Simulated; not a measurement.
With plane-wave PAW PBE, Si2N2O in the orthorhombic phase (Cmc2_1; Si on 8b, N on 8b, O on 4a) relaxes to a = 8.963 Å, b = 5.548 Å, c = 4.897 Å. Si has 4 nearest neighbours from 1.64 Å (tetrahedral); N has 3 nearest neighbours from 1.73 Å (trigonal planar); O has 2 nearest neighbours from 1.64 Å (bent). Its formation energy from the elements is -154 kJ/mol of atoms, with no fitted shifts.

The Kohn–Sham gap is 4.91 eV (direct). The valence maximum lies at Γ and the conduction minimum at Γ.

Measured, for comparison: gap (eV) 5.40 [optical gap; temperature not stated; as given in arXiv:2009.06932] against 4.91; ΔH_f (eV/atom) -1.96 [room temperature; 298 K; as given in McBride, Gordon, Reno, NASA TM-4513 (1993)] against -1.60. The calculation is for a static lattice.

The workflow started from a Materials Project entry (that database holds measured and hypothetical structures alike); the Crystallography Open Database files this formula in space group No. 36, but the cells were not matched. Its standing as an ambient phase is unchecked. Symmetry was held in the PBE relaxation; its stability against distortions is not shown here. The references are the lowest solids computed at this level, not always the standard phases (solids in place of the gases).

Potentials: the later of the program's two PAW sets.
